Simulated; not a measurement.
CsI (CsCl type, space group No. 221), the unnamed program at the LDA level (PAW), all energies at zero smearing, with the estimated change up to a 700 eV cutoff added, with one set of potentials and settings (totals compare only within such a set). Cell of 2 atoms (1 Cs, 1 I): -12863.906 eV.

```json
[
 {"element": "Cs", "reference phase": "P6_3/mmc, 2 atoms in the cell", "E (eV/atom)": "-5504.8697"},
 {"element": "I", "reference phase": "Cmce, 4 atoms in the cell", "E (eV/atom)": "-7355.8618"}
]
```

Formation energy per atom, worked out: (-12863.906 − 1×(-5504.8697) − 1×(-7355.8618))/2 = -1.587 eV/atom (-153 kJ per mol of atoms), at 0 K, without zero-point energy or fitted corrections.

Measured, for comparison: ΔH_f (eV/atom) -1.80 [room temperature; 298 K; as given in Amanda Wang, Ryan Kingsbury, Matthew McDermott et al., Scientific Reports (2021), doi:10.1038/s41598-021-94550-5] against -1.59. The calculation is for a static lattice.

Space group Pm-3m (CsCl type). Symmetry was held in the LDA relaxation. The references are the lowest solids computed at this level, not always the standard phases. Scalar-relativistic: spin–orbit coupling is off unless named, which matters more the heavier the elements.

Potentials: the later of the program's two PAW sets.
